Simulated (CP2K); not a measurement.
**PM3 run of SCl2O2 (sulfuryl chloride)**

Aim: the vertical ionisation energy of SCl2O2 (sulfuryl chloride) at PM3, from 2 runs. 

Program for the calculation: CP2K 2026.2.

11 further runs of the same task are left out: 9 that didn't finish, 2 set aside as unsound or not needed.

**What was measured.**

From NIST CCCBDB, for the gas: dipole moment 1.81 D.

How close the calculation comes is told below.

**1. The structure to begin with**

SCl2O2 has 5 atoms, charge 0, and is taken as a singlet. As SMILES, `O=S(=O)(Cl)Cl`. The coordinates come from a PBE0-D4/def2-TZVP relaxation.

Bond lengths: O1–S2 1.415 Å, S2–O3 1.416 Å, S2–Cl4 2.013 Å, S2–Cl5 2.013 Å. Angles: O1–S2–O3 123.0°, O1–S2–Cl4 107.8°, O1–S2–Cl5 107.8°, O3–S2–Cl4 107.8°, O3–S2–Cl5 107.8°, Cl4–S2–Cl5 100.5°.

**2. The energy at PM3**

Contents of calc.inp:

```
&FORCE_EVAL
    METHOD QS
    &DFT
        CHARGE 0
        MULTIPLICITY 1
        &QS
            METHOD PM3
            EPS_DEFAULT 1.0E-10
            &SE
                &COULOMB
                    CUTOFF [angstrom] 50
                    RC_RANGE [angstrom] 0
                &END COULOMB
                &EXCHANGE
                    CUTOFF [angstrom] 50
                    RC_RANGE [angstrom] 0
                &END EXCHANGE
            &END SE
        &END QS
        &POISSON
            PERIODIC NONE
            POISSON_SOLVER ANALYTIC
        &END POISSON
        &SCF
            SCF_GUESS ATOMIC
            EPS_SCF 1.0E-06
            MAX_SCF 80
            ADDED_MOS 8
            &DIAGONALIZATION
                ALGORITHM STANDARD
            &END DIAGONALIZATION
            &MIXING
                METHOD DIRECT_P_MIXING
                ALPHA 0.4
            &END MIXING
        &END SCF
        &PRINT
            &MOMENTS
                PERIODIC F
                REFERENCE COM
                MAX_MOMENT 1
            &END MOMENTS
            &MO ON
                ENERGIES T
                OCCUPATION_NUMBERS T
                NDIGITS 6
                &EACH
                    QS_SCF 0
                &END EACH
                ADD_LAST NUMERIC
            &END MO
            &HIRSHFELD OFF
            &END HIRSHFELD
        &END PRINT
    &END DFT
    &SUBSYS
        &CELL
            ABC [angstrom] 10.2 10.6 10.8
            PERIODIC NONE
        &END CELL
        &COORD
            UNIT bohr
            O      1.6366918     0.5674848    -2.3557326
            S     -0.1294462     0.2396173    -0.3737878
            O     -2.6110346     1.2353140    -0.4554240
            Cl    -0.3960866    -3.4869226     0.3399617
            Cl     1.4998756     1.4445066     2.8451717
        &END COORD
        &TOPOLOGY
            &CENTER_COORDINATES
            &END CENTER_COORDINATES
        &END TOPOLOGY
    &END SUBSYS
&END FORCE_EVAL
&GLOBAL
    PROJECT_NAME calc
    RUN_TYPE ENERGY
    PRINT_LEVEL MEDIUM
&END GLOBAL
```

Run with:

```console
$ OMP_NUM_THREADS=1 cp2k.psmp -i calc.inp -o calc.out
```

Output (excerpt; [...] marks lines left out):

```text
CP2K| version string:                                       CP2K version 2026.2
[...]
 GLOBAL| Method name                                                        CP2K
[...]
 GLOBAL| Run type                                                         ENERGY
[...]
 *** WARNING in qs_environment.F:2210 :: More added MOs requested than     ***
 *** available. The full set of unoccupied MOs will be used. Use           ***
 *** 'ADDED_MOS -1' to always use all available MOs and to get rid of this ***
[...]
                             - Atoms:                                          5
[...]
                             - Spherical basis functions:                     20
[...]
 Number of electrons:                                                         32
[...]
     1 P_Mix/Diag. 0.40E+00    0.0     0.76607521       -47.4260795583 -4.74E+01
[...]
    16 DIIS/Diag.  0.12E-06    0.0     0.00000034       -51.6883094562 -2.96E-12
  *** SCF run converged in    16 steps ***
  Core-core repulsion energy [eV]:                           2324.44171663755469
  Core Hamiltonian energy [eV]:                             -2237.49090965529194
  Two-electron integral energy [eV]:                        -2986.92247298211487
  Electronic energy [eV]:                                   -3730.95214614634961
  Total energy [eV]:                                        -1406.51042950879469
  Atomic reference energy [eV]:                              1403.08712031749064
  Heat of formation [kcal/mol]:                               -78.94339160411891
[...]
 SE_DIPOLE| Moment [Debye]         -0.13061010       0.24102877      -0.37436895
 SE_DIPOLE| Derivative [a.u.]       0.00000000       0.00000000       0.00000000
 ENERGY| Total FORCE_EVAL ( QS ) energy [hartree]            -51.688309456187795
[...]
```

It took 0.28 s on 1 thread of Arm Neoverse V1, shared host.

**3. The doublet cation, same level**

Contents of job.inp:

```
&GLOBAL
 PROJECT_NAME job
 RUN_TYPE ENERGY
 PRINT_LEVEL MEDIUM
&END GLOBAL

&FORCE_EVAL
 METHOD QUICKSTEP
 &DFT
  CHARGE 1
  MULTIPLICITY 2
  UKS T
  &QS
   METHOD PM3
   EPS_DEFAULT 1.0E-10
   &SE
    &COULOMB
     CUTOFF [angstrom] 50
     RC_RANGE [angstrom] 0
    &END COULOMB
    &EXCHANGE
     CUTOFF [angstrom] 50
     RC_RANGE [angstrom] 0
    &END EXCHANGE
   &END SE
  &END QS
  # cluster boundary conditions
  &POISSON
   PERIODIC NONE
   POISSON_SOLVER ANALYTIC
  &END POISSON
  # self-consistent field
  &SCF
   SCF_GUESS ATOMIC
   EPS_SCF 1.0E-06
   MAX_SCF 40
   &OT
    MINIMIZER CG
    PRECONDITIONER FULL_SINGLE_INVERSE
   &END OT
   &OUTER_SCF
    EPS_SCF 1.0E-06
    MAX_SCF 10
   &END OUTER_SCF
  &END SCF
  # extra output
  &PRINT
   &MOMENTS
    PERIODIC F
    REFERENCE COM
    MAX_MOMENT 1
   &END MOMENTS
   &MO_CUBES
    NLUMO 3
    NHOMO -1
    WRITE_CUBE F
   &END MO_CUBES
   &HIRSHFELD OFF
   &END HIRSHFELD
  &END PRINT
 &END DFT
 &SUBSYS
  &CELL
   ABC 10.2 10.6 10.8
   PERIODIC NONE
  &END CELL
  &COORD
   UNIT bohr
   O      1.6366918     0.5674848    -2.3557326
   S     -0.1294462     0.2396173    -0.3737878
   O     -2.6110346     1.2353140    -0.4554240
   Cl    -0.3960866    -3.4869226     0.3399617
   Cl     1.4998756     1.4445066     2.8451717
  &END COORD
  &TOPOLOGY
   &CENTER_COORDINATES
   &END CENTER_COORDINATES
  &END TOPOLOGY
 &END SUBSYS
&END FORCE_EVAL
```

Run with:

```console
$ OMP_NUM_THREADS=1 cp2k.psmp -i job.inp > job.out 2>&1
```

Output (excerpt; [...] marks lines left out):

```text
CP2K| version string:                                       CP2K version 2026.2
[...]
 GLOBAL| Method name                                                        CP2K
[...]
 GLOBAL| Run type                                                         ENERGY
[...]
                             - Atoms:                                          5
[...]
                             - Spherical basis functions:                     20
[...]
 Number of electrons:                                                         16
[...]
     1 OT CG       0.80E-01    0.0     0.20533473       -47.6799825843 -4.77E+01
[...]
    21 OT CG       0.38E+00    0.0     0.00000085       -51.2404130219 -1.32E-10
  *** SCF run converged in    21 steps ***
  Core-core repulsion energy [eV]:                           2324.44171663755469
  Core Hamiltonian energy [eV]:                             -2171.68891963658916
  Two-electron integral energy [eV]:                        -3094.15068941649906
  Electronic energy [eV]:                                   -3718.76426434483847
  Total energy [eV]:                                        -1394.32254770728400
  Atomic reference energy [eV]:                              1403.08712031749064
  Heat of formation [kcal/mol]:                               202.11586191742259
[...]
 SE_DIPOLE| Moment [Debye]         -2.14940280       0.68643034       0.27369125
 SE_DIPOLE| Derivative [a.u.]       0.00000000       0.00000000       0.00000000
 *** WARNING in qs_scf_post_se.F:140 :: Printing of MO cube files not ***
 *** implemented for Semi-Empirical method.                           ***
 ENERGY| Total FORCE_EVAL ( QS ) energy [hartree]            -51.240413021895492
[...]
```

Run time: 2.1 s. Hardware: 1 thread of Arm Neoverse V1, shared host.

**4. Outcome**

At PM3:

| quantity | value |
| --- | --- |
| singlet SCl2O2: total energy | -51.68831 Eh |
| singlet SCl2O2: dipole moment | 0.46 D |
| singlet SCl2O2: HOMO energy | -12.54 eV |
| singlet SCl2O2: LUMO energy | -2.77 eV |
| singlet SCl2O2: HOMO–LUMO gap | 9.77 eV |
| singlet SCl2O2: heat of formation | -78.9 kcal/mol |
| doublet cation: total energy | -51.24041 Eh |
| doublet cation: heat of formation | 202.1 kcal/mol |
| vertical ionisation energy (to the doublet cation) | 12.188 eV |

In words: The vertical ionisation energy comes to 12.19 eV (1176 kJ/mol). The measured dipole moment is 1.81 D (NIST CCCBDB); the computed value is 1.35 D (74 %) too low.
